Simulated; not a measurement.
# MgNaH (singlet): PBE, r2SCAN, PBE0, B3LYP, r2SCAN0 over a scan of the angle Na1–Mg2–H3, cc-pVTZ, part 2 of 3

Gaussian basis; cc-pVTZ, all electrons in the functionals.

### Step 16. PBE0, 66.6°

in.yaml reads:

```yaml
crystal:
  periodic: [false, false, false]
  atoms:
    - {symbol: Na, position_ang: [1.290585, 0.000000, 0.887794]}
    - {symbol: Mg, position_ang: [-1.230293, 0.000000, -0.768113]}
    - {symbol: H, position_ang: [0.230196, 0.000000, -1.727476]}
basis:
  gaussian: {orbitals: cc-pVTZ}
magnetization: {spin_polarized: true, initial_magnetization: 0}
hamiltonian: {xc: {name: PBE0}}
output: {orbitals: {seedname: orbitals}}
```

Run with:

```bash
$ dft run in.yaml --threads 1 --pin off --events-out ev --progress --plain --max-ram 2393MiB
```

The program printed, shortened:

```text
Functional definition: PBE0
  name "PBE0"
  cite "Adamo & Barone, J. Chem. Phys. 110, 6158 (1999) doi:10.1063/1.478522"
  cite "Perdew, Burke & Ernzerhof, Phys. Rev. Lett. 77, 3865 (1996) doi:10.1103/PhysRevLett.77.3865"
  parent pbe
[...]
615 factors; their error is unknown
[...]
mean field -9869.97078730 eV, -362.7147363269 hartree, gradient 1.2e-5 eV, S^2 0.583237; 5 other end points of the search recorded, 0 dependent functions left out
reference -9869.97082706 eV, -362.7147377878 hartree; 12, 12 occupied and 70, 70 virtual orbitals, 615 factors
Total energy: -9869.97082706 eV, -362.7147377878 hartree
```

Run time: 7 s. Hardware: 1 thread of Intel Xeon at 2.60GHz, shared host.

From the report: ⟨S²⟩ of the determinant 0.583 (pure singlet: 0.00). The determinant of PBE0 (⟨S²⟩ 0.58) is far from a pure spin state, so its energy mixes those of several spin states; that is harmless only where they are near-degenerate.

Orbitals, density, ELF and potential are computed afterwards from the orbital file.

Frontier orbitals at PBE0/cc-pVTZ (alpha spin), with the share of their density that lies nearest to each atom:

```
orbital  energy (eV)                     lies on
 HOMO-1        -7.72           H3 70 %; Mg2 25 %
   HOMO        -4.13           Mg2 78 %; H3 18 %
   LUMO        -1.76  Na1 70 %; Mg2 21 %; H3 8 %
```

ELF in a plane through or near 3 of the atoms.

Ten even steps from '0' (0.00) to '9' (1.00):
```
0000000000000000000000000000
0000000000000000000000000000
0000000000000134442000000000
0000000000002699998630000000
0000000000014899999973000000
0000100000026999999996000000
0011100000017999999997100000
0121000111005999999985000000
0121002565002899999973000000
1320007778301576533321000000
1330007738301320120011110000
1341004787003304776102442100
1353001232026505857114775200
0156410000489811563038987300
0146653335899940000279997300
0024688889999998657999996200
0002468899999999999999985100
0000124667788899999999852100
0000001234567789999998521100
0000000001123456777654122110
```
The map spans 8.9 Å across and 7.0 Å up, centred on the molecule. Atoms in the plane (x, y in Å): Na1 (-1.9, -0.1), Mg2 (1.1, -0.8), H3 (0.8, 0.9).

log10 of the density (e/Å³) in the same plane.

Ten even steps from '0' (-4.0) to '9' (1.6):
```
0000000000000001100000000000
1000000000011122221110000000
1100000111112222222211000000
1111111111222333333322100000
1111122222233344444332110000
1122222222334455555433211000
1122233333334556665443221000
1223334555444567765543321100
2223345676544566765544322100
2233457898654556665544322110
2233457999654556676544332210
2233346787555557898654333211
2233345666555567998654433211
2223334444445556786554433211
1223333444444555565554433211
1122333334444445555444333211
1122223333444444444444332211
1112222333333344444433322221
1111122222333333333333222222
1111111222222233333322222222
```
The map spans 8.9 Å across and 7.0 Å up, centred on the molecule. Atoms in the plane (x, y in Å): Na1 (-1.9, -0.1), Mg2 (1.1, -0.8), H3 (0.8, 0.9).

On the surface of density 0.002 e/bohr³ the electrostatic potential runs from -1.42 to 4.78 V.

The spin density lies nearest to Mg2 53 %; Na1 40 % (beta excess); H3 7 % (both signs).

### Step 17. PBE0, 87.7°

in.yaml reads:

```yaml
crystal:
  periodic: [false, false, false]
  atoms:
    - {symbol: Na, position_ang: [1.113550, 0.000000, 1.120244]}
    - {symbol: Mg, position_ang: [-1.061529, 0.000000, -0.969228]}
    - {symbol: H, position_ang: [0.198619, 0.000000, -2.179779]}
basis:
  gaussian: {orbitals: cc-pVTZ}
magnetization: {spin_polarized: true, initial_magnetization: 0}
hamiltonian: {xc: {name: PBE0}}
output: {orbitals: {seedname: orbitals}}
```

The command is unchanged.

The program printed, shortened:

```text
Functional definition: PBE0
  name "PBE0"
  cite "Adamo & Barone, J. Chem. Phys. 110, 6158 (1999) doi:10.1063/1.478522"
  cite "Perdew, Burke & Ernzerhof, Phys. Rev. Lett. 77, 3865 (1996) doi:10.1103/PhysRevLett.77.3865"
  parent pbe
[...]
615 factors; their error is unknown
[...]
mean field -9870.05615273 eV, -362.7178734485 hartree, gradient 2.1e-5 eV, S^2 0.290018; 4 other end points of the search recorded, 0 dependent functions left out
reference -9870.05619291 eV, -362.7178749252 hartree; 12, 12 occupied and 70, 70 virtual orbitals, 615 factors
Total energy: -9870.05619291 eV, -362.7178749252 hartree
```

Wall time 6.5 s (1 thread of Intel Xeon at 2.60GHz, shared host).

From the report: ⟨S²⟩ of the determinant 0.290 (pure singlet: 0.00).

### Step 18. PBE0, 103.3°

in.yaml reads:

```yaml
crystal:
  periodic: [false, false, false]
  atoms:
    - {symbol: Na, position_ang: [0.958069, 0.000000, 1.268143]}
    - {symbol: Mg, position_ang: [-0.913311, 0.000000, -1.097189]}
    - {symbol: H, position_ang: [0.170887, 0.000000, -2.467561]}
basis:
  gaussian: {orbitals: cc-pVTZ}
magnetization: {spin_polarized: true, initial_magnetization: 0}
hamiltonian: {xc: {name: PBE0}}
output: {forces: true, orbitals: {seedname: orbitals}}
```

Same command.

The program printed, shortened:

```text
Functional definition: PBE0
  name "PBE0"
  cite "Adamo & Barone, J. Chem. Phys. 110, 6158 (1999) doi:10.1063/1.478522"
  cite "Perdew, Burke & Ernzerhof, Phys. Rev. Lett. 77, 3865 (1996) doi:10.1103/PhysRevLett.77.3865"
  parent pbe
[...]
615 factors; their error is unknown
[...]
mean field -9870.23168304 eV, -362.7243240682 hartree, gradient 6.0e-6 eV, S^2 0.000000; 3 other end points of the search recorded, 0 dependent functions left out
[...]
reference -9870.23172158 eV, -362.7243254848 hartree; 12, 12 occupied and 70, 70 virtual orbitals, 615 factors
Total energy: -9870.23172158 eV, -362.7243254848 hartree
Atom 0 at     0.958069     0.000000     1.268143 Å, force    -0.191610    -0.000000     0.149150 eV/Å
Atom 1 at    -0.913311     0.000000    -1.097189 Å, force     0.384840    -0.000000     0.282082 eV/Å
Atom 2 at     0.170887     0.000000    -2.467561 Å, force    -0.193230     0.000000    -0.431232 eV/Å
Dipole moment:     0.377517     0.000000     0.718564 e Å
```

Run time: 6 s. Hardware: 1 thread of Intel Xeon at 2.60GHz, shared host.

From the report: ⟨S²⟩ of the determinant 0.000 (pure singlet: 0.00).

### Step 19. PBE0, 123.6°

in.yaml reads:

```yaml
crystal:
  periodic: [false, false, false]
  atoms:
    - {symbol: Na, position_ang: [0.729674, 0.000000, 1.425107]}
    - {symbol: Mg, position_ang: [-0.695586, 0.000000, -1.232992]}
    - {symbol: H, position_ang: [0.130149, 0.000000, -2.772982]}
basis:
  gaussian: {orbitals: cc-pVTZ}
magnetization: {spin_polarized: true, initial_magnetization: 0}
hamiltonian: {xc: {name: PBE0}}
output: {orbitals: {seedname: orbitals}}
```

Launched as before.

The program printed, shortened:

```text
Functional definition: PBE0
  name "PBE0"
  cite "Adamo & Barone, J. Chem. Phys. 110, 6158 (1999) doi:10.1063/1.478522"
  cite "Perdew, Burke & Ernzerhof, Phys. Rev. Lett. 77, 3865 (1996) doi:10.1103/PhysRevLett.77.3865"
  parent pbe
[...]
615 factors; their error is unknown
[...]
mean field -9870.47177884 eV, -362.7331474264 hartree, gradient 1.1e-5 eV, S^2 0.000000; 3 other end points of the search recorded, 0 dependent functions left out
reference -9870.47181813 eV, -362.7331488701 hartree; 12, 12 occupied and 70, 70 virtual orbitals, 615 factors
Total energy: -9870.47181813 eV, -362.7331488701 hartree
```

Run time: 5.5 s. Hardware: 1 thread of Intel Xeon at 2.60GHz, shared host.

From the report: ⟨S²⟩ of the determinant 0.000 (pure singlet: 0.00).

### Step 20. PBE0, 136.5°

in.yaml reads:

```yaml
crystal:
  periodic: [false, false, false]
  atoms:
    - {symbol: Na, position_ang: [0.572184, 0.000000, 1.501926]}
    - {symbol: Mg, position_ang: [-0.545454, 0.000000, -1.299456]}
    - {symbol: H, position_ang: [0.102058, 0.000000, -2.922458]}
basis:
  gaussian: {orbitals: cc-pVTZ}
magnetization: {spin_polarized: true, initial_magnetization: 0}
hamiltonian: {xc: {name: PBE0}}
output: {forces: true, orbitals: {seedname: orbitals}}
```

The command is unchanged.

The program printed, shortened:

```text
Functional definition: PBE0
  name "PBE0"
  cite "Adamo & Barone, J. Chem. Phys. 110, 6158 (1999) doi:10.1063/1.478522"
  cite "Perdew, Burke & Ernzerhof, Phys. Rev. Lett. 77, 3865 (1996) doi:10.1103/PhysRevLett.77.3865"
  parent pbe
[...]
615 factors; their error is unknown
[...]
mean field -9870.59310306 eV, -362.7376060093 hartree, gradient 1.9e-5 eV, S^2 0.000000; 3 other end points of the search recorded, 0 dependent functions left out
[...]
reference -9870.59314275 eV, -362.7376074676 hartree; 12, 12 occupied and 70, 70 virtual orbitals, 615 factors
Total energy: -9870.59314275 eV, -362.7376074676 hartree
Atom 0 at     0.572184     0.000000     1.501926 Å, force    -0.140620     0.000000     0.071592 eV/Å
Atom 1 at    -0.545454     0.000000    -1.299456 Å, force     0.365583     0.000000     0.096477 eV/Å
Atom 2 at     0.102058     0.000000    -2.922458 Å, force    -0.224963     0.000000    -0.168069 eV/Å
Dipole moment:     0.170043    -0.000000     1.069339 e Å
```

Run time: 3.5 s. Hardware: 1 thread of Intel Xeon at 2.60GHz, shared host.

From the report: ⟨S²⟩ of the determinant 0.000 (pure singlet: 0.00).

The fields below are evaluated on a grid from the run's orbitals.

Frontier orbitals at PBE0/cc-pVTZ (alpha spin), with the share of their density that lies nearest to each atom:

```
orbital  energy (eV)                      lies on
   HOMO        -4.30  Mg2 42 %; Na1 41 %; H3 17 %
   LUMO        -1.56           Na1 61 %; Mg2 33 %
```

ELF in a plane through or near 3 of the atoms.

Ten even steps from '0' (0.00) to '9' (1.00):
```
0000000000000000000000000000
0000000000000000000000000000
0000001222210000000000000000
0000122246752000026763100000
0001110014874100259998400000
0001000002786300489999820000
0010000100588511799999951000
0010013530389612899999972000
0110058782288300499999994000
0110068482286122169999994000
0110047781483178329999983000
0110014640692286619999972000
0021000003992178406999830000
0012110128996024104888510000
0003433579998410002454100000
0001367899999843211110000000
0000257999999987420000000000
0000013679999987310000000000
0000000246888875200000000000
0000000012455532000000000000
```
The map spans 10.1 Å across and 6.3 Å up, centred on the molecule. Atoms in the plane (x, y in Å): Na1 (-2.5, 0.2), Mg2 (0.5, -0.5), H3 (2.0, 0.3).

log10 of the density (e/Å³) in the same plane.

Values, 10 rows by 14 columns:
```
-4.0 -3.6 -3.4 -3.2 -3.1 -3.1 -3.3 -3.6 -3.7 -3.6 -3.7 -4.0 -4.0 -4.0
-3.8 -3.3 -2.9 -2.7 -2.6 -2.6 -2.7 -3.0 -2.9 -2.8 -2.9 -3.3 -3.8 -4.0
-3.4 -2.8 -2.4 -2.1 -2.0 -1.9 -2.1 -2.2 -2.0 -1.8 -1.9 -2.4 -3.2 -4.0
-3.1 -2.6 -2.0 -1.3 -1.1 -1.5 -1.6 -1.7 -1.3 -0.9 -1.1 -1.8 -2.7 -3.6
-3.0 -2.4 -1.4  0.7  0.8 -1.1 -1.1 -1.0 -0.8 -0.1 -0.3 -1.4 -2.5 -3.5
-3.0 -2.4 -1.4  0.5  0.7 -1.0 -0.8  0.6  0.1 -0.3 -0.6 -1.5 -2.5 -3.5
-3.1 -2.5 -2.0 -1.4 -1.1 -1.1 -0.9  0.7  0.2 -1.0 -1.3 -2.0 -2.8 -3.7
-3.3 -2.7 -2.3 -1.9 -1.6 -1.3 -1.1 -1.0 -1.2 -1.6 -2.0 -2.5 -3.2 -4.0
-3.5 -3.1 -2.6 -2.3 -1.9 -1.6 -1.5 -1.5 -1.8 -2.2 -2.6 -3.1 -3.8 -4.0
-3.9 -3.6 -3.1 -2.8 -2.5 -2.2 -2.1 -2.1 -2.4 -2.8 -3.3 -3.9 -4.0 -4.0
```
The map spans 10.1 Å across and 6.3 Å up, centred on the molecule. Atoms in the plane (x, y in Å): Na1 (-2.5, 0.2), Mg2 (0.5, -0.5), H3 (2.0, 0.3).

On the surface of density 0.002 e/bohr³ the electrostatic potential runs from -1.84 to 4.43 V.

### Step 21. PBE0, 158.6°

in.yaml reads:

```yaml
crystal:
  periodic: [false, false, false]
  atoms:
    - {symbol: Na, position_ang: [0.265181, 0.000000, 2.548112]}
    - {symbol: Mg, position_ang: [-0.294808, 0.000000, -0.415547]}
    - {symbol: H, position_ang: [0.029626, 0.000000, -2.132565]}
basis:
  gaussian: {orbitals: cc-pVTZ}
magnetization: {spin_polarized: true, initial_magnetization: 0}
hamiltonian: {xc: {name: PBE0}}
output: {orbitals: {seedname: orbitals}}
```

The command is unchanged.

The program printed, shortened:

```text
Functional definition: PBE0
  name "PBE0"
  cite "Adamo & Barone, J. Chem. Phys. 110, 6158 (1999) doi:10.1063/1.478522"
  cite "Perdew, Burke & Ernzerhof, Phys. Rev. Lett. 77, 3865 (1996) doi:10.1103/PhysRevLett.77.3865"
  parent pbe
[...]
615 factors; their error is unknown
[...]
mean field -9870.73038182 eV, -362.7426509104 hartree, gradient 1.6e-5 eV, S^2 0.000000; 3 other end points of the search recorded, 0 dependent functions left out
reference -9870.73042190 eV, -362.7426523835 hartree; 12, 12 occupied and 70, 70 virtual orbitals, 615 factors
Total energy: -9870.73042190 eV, -362.7426523835 hartree
```

It took 3 s on 1 thread of Intel Xeon at 2.60GHz, shared host.

From the report: ⟨S²⟩ of the determinant 0.000 (pure singlet: 0.00).

### Step 22. PBE0, 180.0°

in.yaml reads:

```yaml
crystal:
  periodic: [false, false, false]
  atoms:
    - {symbol: Na, position_ang: [0.000000, 0.000000, 2.593200]}
    - {symbol: Mg, position_ang: [0.000000, 0.000000, -0.422900]}
    - {symbol: H, position_ang: [0.000000, 0.000000, -2.170300]}
basis:
  gaussian: {orbitals: cc-pVTZ}
hamiltonian: {xc: {name: PBE0}}
output: {orbitals: {seedname: orbitals}}
```

Launched as before.

The program printed, shortened:

```text
Functional definition: PBE0
  name "PBE0"
  cite "Adamo & Barone, J. Chem. Phys. 110, 6158 (1999) doi:10.1063/1.478522"
  cite "Perdew, Burke & Ernzerhof, Phys. Rev. Lett. 77, 3865 (1996) doi:10.1103/PhysRevLett.77.3865"
  parent pbe
[...]
615 factors; their error is unknown
[...]
mean field -9870.77449822 eV, -362.7442721584 hartree, gradient 2.2e-5 eV, S^2 0.000000; 0 other end points of the search recorded, 0 dependent functions left out
reference -9870.77453841 eV, -362.7442736352 hartree; 12, 12 occupied and 70, 70 virtual orbitals, 615 factors
Total energy: -9870.77453841 eV, -362.7442736352 hartree
```

Wall time 1.3 s (1 thread of Intel Xeon at 2.60GHz, shared host).

### Step 23. B3LYP, 66.6°

in.yaml reads:

```yaml
crystal:
  periodic: [false, false, false]
  atoms:
    - {symbol: Na, position_ang: [1.290585, 0.000000, 0.887794]}
    - {symbol: Mg, position_ang: [-1.230293, 0.000000, -0.768113]}
    - {symbol: H, position_ang: [0.230196, 0.000000, -1.727476]}
basis:
  gaussian: {orbitals: cc-pVTZ}
magnetization: {spin_polarized: true, initial_magnetization: 0}
hamiltonian: {xc: {name: B3LYP}}
```

Same command.

The program printed, shortened:

```text
Functional definition: B3LYP
  name "B3LYP"
  cite "Stephens, Devlin, Chabalowski & Frisch, J. Phys. Chem. 98, 11623 (1994) doi:10.1021/j100096a001"
  cite "Becke, Phys. Rev. A 38, 3098 (1988) doi:10.1103/PhysRevA.38.3098"
  cite "Lee, Yang & Parr, Phys. Rev. B 37, 785 (1988) doi:10.1103/PhysRevB.37.785"
  cite "Vosko, Wilk & Nusair, Can. J. Phys. 58, 1200 (1980) doi:10.1139/p80-159"
[...]
598 factors; their error is unknown
[...]
mean field -9876.68462296 eV, -362.9614652367 hartree, gradient 1.2e-5 eV, S^2 0.479862; 6 other end points of the search recorded, 0 dependent functions left out
reference -9876.68483806 eV, -362.9614731413 hartree; 12, 12 occupied and 70, 70 virtual orbitals, 598 factors
Total energy: -9876.68483806 eV, -362.9614731413 hartree
```

It took 12 s on 1 thread of Intel Xeon at 2.60GHz, shared host.

From the report: ⟨S²⟩ of the determinant 0.480 (pure singlet: 0.00).

### Step 24. B3LYP, 87.7°

in.yaml reads:

```yaml
crystal:
  periodic: [false, false, false]
  atoms:
    - {symbol: Na, position_ang: [1.113550, 0.000000, 1.120244]}
    - {symbol: Mg, position_ang: [-1.061529, 0.000000, -0.969228]}
    - {symbol: H, position_ang: [0.198619, 0.000000, -2.179779]}
basis:
  gaussian: {orbitals: cc-pVTZ}
magnetization: {spin_polarized: true, initial_magnetization: 0}
hamiltonian: {xc: {name: B3LYP}}
```

The command is unchanged.

The program printed, shortened:

```text
Functional definition: B3LYP
  name "B3LYP"
  cite "Stephens, Devlin, Chabalowski & Frisch, J. Phys. Chem. 98, 11623 (1994) doi:10.1021/j100096a001"
  cite "Becke, Phys. Rev. A 38, 3098 (1988) doi:10.1103/PhysRevA.38.3098"
  cite "Lee, Yang & Parr, Phys. Rev. B 37, 785 (1988) doi:10.1103/PhysRevB.37.785"
  cite "Vosko, Wilk & Nusair, Can. J. Phys. 58, 1200 (1980) doi:10.1139/p80-159"
[...]
598 factors; their error is unknown
[...]
mean field -9876.82162369 eV, -362.9664999205 hartree, gradient 8.4e-6 eV, S^2 0.017245; 7 other end points of the search recorded, 0 dependent functions left out
reference -9876.82184535 eV, -362.9665080663 hartree; 12, 12 occupied and 70, 70 virtual orbitals, 598 factors
Total energy: -9876.82184535 eV, -362.9665080663 hartree
```

It took 16 s on 1 thread of Intel Xeon at 2.60GHz, shared host.

From the report: ⟨S²⟩ of the determinant 0.017 (pure singlet: 0.00).

### Step 25. B3LYP, 103.3°

in.yaml reads:

```yaml
crystal:
  periodic: [false, false, false]
  atoms:
    - {symbol: Na, position_ang: [0.958069, 0.000000, 1.268143]}
    - {symbol: Mg, position_ang: [-0.913311, 0.000000, -1.097189]}
    - {symbol: H, position_ang: [0.170887, 0.000000, -2.467561]}
basis:
  gaussian: {orbitals: cc-pVTZ}
magnetization: {spin_polarized: true, initial_magnetization: 0}
hamiltonian: {xc: {name: B3LYP}}
```

Launched as before.

The program printed, shortened:

```text
Functional definition: B3LYP
  name "B3LYP"
  cite "Stephens, Devlin, Chabalowski & Frisch, J. Phys. Chem. 98, 11623 (1994) doi:10.1021/j100096a001"
  cite "Becke, Phys. Rev. A 38, 3098 (1988) doi:10.1103/PhysRevA.38.3098"
  cite "Lee, Yang & Parr, Phys. Rev. B 37, 785 (1988) doi:10.1103/PhysRevB.37.785"
  cite "Vosko, Wilk & Nusair, Can. J. Phys. 58, 1200 (1980) doi:10.1139/p80-159"
[...]
598 factors; their error is unknown
[...]
mean field -9877.02131483 eV, -362.9738384344 hartree, gradient 9.0e-6 eV, S^2 0.000000; 2 other end points of the search recorded, 0 dependent functions left out
reference -9877.02154000 eV, -362.9738467093 hartree; 12, 12 occupied and 70, 70 virtual orbitals, 598 factors
Total energy: -9877.02154000 eV, -362.9738467093 hartree
```

It took 6 s on 1 thread of Intel Xeon at 2.60GHz, shared host.

From the report: ⟨S²⟩ of the determinant 0.000 (pure singlet: 0.00).

### Step 26. B3LYP, 123.6°

in.yaml reads:

```yaml
crystal:
  periodic: [false, false, false]
  atoms:
    - {symbol: Na, position_ang: [0.729674, 0.000000, 1.425107]}
    - {symbol: Mg, position_ang: [-0.695586, 0.000000, -1.232992]}
    - {symbol: H, position_ang: [0.130149, 0.000000, -2.772982]}
basis:
  gaussian: {orbitals: cc-pVTZ}
magnetization: {spin_polarized: true, initial_magnetization: 0}
hamiltonian: {xc: {name: B3LYP}}
```

Launched as before.

The program printed, shortened:

```text
Functional definition: B3LYP
  name "B3LYP"
  cite "Stephens, Devlin, Chabalowski & Frisch, J. Phys. Chem. 98, 11623 (1994) doi:10.1021/j100096a001"
  cite "Becke, Phys. Rev. A 38, 3098 (1988) doi:10.1103/PhysRevA.38.3098"
  cite "Lee, Yang & Parr, Phys. Rev. B 37, 785 (1988) doi:10.1103/PhysRevB.37.785"
  cite "Vosko, Wilk & Nusair, Can. J. Phys. 58, 1200 (1980) doi:10.1139/p80-159"
[...]
598 factors; their error is unknown
[...]
mean field -9877.25863884 eV, -362.9825599310 hartree, gradient 1.8e-5 eV, S^2 0.000000; 2 other end points of the search recorded, 0 dependent functions left out
reference -9877.25886740 eV, -362.9825683303 hartree; 12, 12 occupied and 70, 70 virtual orbitals, 598 factors
Total energy: -9877.25886740 eV, -362.9825683303 hartree
```

Run time: 3.1 s. Hardware: 1 thread of Intel Xeon at 2.60GHz, shared host.

From the report: ⟨S²⟩ of the determinant 0.000 (pure singlet: 0.00).

### Step 27. B3LYP, 136.5°

in.yaml reads:

```yaml
crystal:
  periodic: [false, false, false]
  atoms:
    - {symbol: Na, position_ang: [0.572184, 0.000000, 1.501926]}
    - {symbol: Mg, position_ang: [-0.545454, 0.000000, -1.299456]}
    - {symbol: H, position_ang: [0.102058, 0.000000, -2.922458]}
basis:
  gaussian: {orbitals: cc-pVTZ}
magnetization: {spin_polarized: true, initial_magnetization: 0}
hamiltonian: {xc: {name: B3LYP}}
```

The command is unchanged.

The program printed, shortened:

```text
Functional definition: B3LYP
  name "B3LYP"
  cite "Stephens, Devlin, Chabalowski & Frisch, J. Phys. Chem. 98, 11623 (1994) doi:10.1021/j100096a001"
  cite "Becke, Phys. Rev. A 38, 3098 (1988) doi:10.1103/PhysRevA.38.3098"
  cite "Lee, Yang & Parr, Phys. Rev. B 37, 785 (1988) doi:10.1103/PhysRevB.37.785"
  cite "Vosko, Wilk & Nusair, Can. J. Phys. 58, 1200 (1980) doi:10.1139/p80-159"
[...]
598 factors; their error is unknown
[...]
mean field -9877.37698966 eV, -362.9869092435 hartree, gradient 1.1e-5 eV, S^2 0.000000; 2 other end points of the search recorded, 0 dependent functions left out
reference -9877.37721981 eV, -362.9869177012 hartree; 12, 12 occupied and 70, 70 virtual orbitals, 598 factors
Total energy: -9877.37721981 eV, -362.9869177012 hartree
```

It took 3.2 s on 1 thread of Intel Xeon at 2.60GHz, shared host.

From the report: ⟨S²⟩ of the determinant 0.000 (pure singlet: 0.00).

### Step 28. B3LYP, 158.6°

in.yaml reads:

```yaml
crystal:
  periodic: [false, false, false]
  atoms:
    - {symbol: Na, position_ang: [0.265181, 0.000000, 2.548112]}
    - {symbol: Mg, position_ang: [-0.294808, 0.000000, -0.415547]}
    - {symbol: H, position_ang: [0.029626, 0.000000, -2.132565]}
basis:
  gaussian: {orbitals: cc-pVTZ}
magnetization: {spin_polarized: true, initial_magnetization: 0}
hamiltonian: {xc: {name: B3LYP}}
```

Launched as before.

The program printed, shortened:

```text
Functional definition: B3LYP
  name "B3LYP"
  cite "Stephens, Devlin, Chabalowski & Frisch, J. Phys. Chem. 98, 11623 (1994) doi:10.1021/j100096a001"
  cite "Becke, Phys. Rev. A 38, 3098 (1988) doi:10.1103/PhysRevA.38.3098"
  cite "Lee, Yang & Parr, Phys. Rev. B 37, 785 (1988) doi:10.1103/PhysRevB.37.785"
  cite "Vosko, Wilk & Nusair, Can. J. Phys. 58, 1200 (1980) doi:10.1139/p80-159"
[...]
598 factors; their error is unknown
[...]
mean field -9877.50994524 eV, -362.9917952709 hartree, gradient 1.0e-5 eV, S^2 0.000000; 2 other end points of the search recorded, 0 dependent functions left out
reference -9877.51017658 eV, -362.9918037725 hartree; 12, 12 occupied and 70, 70 virtual orbitals, 598 factors
Total energy: -9877.51017658 eV, -362.9918037725 hartree
```

Run time: 3.1 s. Hardware: 1 thread of Intel Xeon at 2.60GHz, shared host.

From the report: ⟨S²⟩ of the determinant 0.000 (pure singlet: 0.00).

(Part 2 of 3 ends here.)
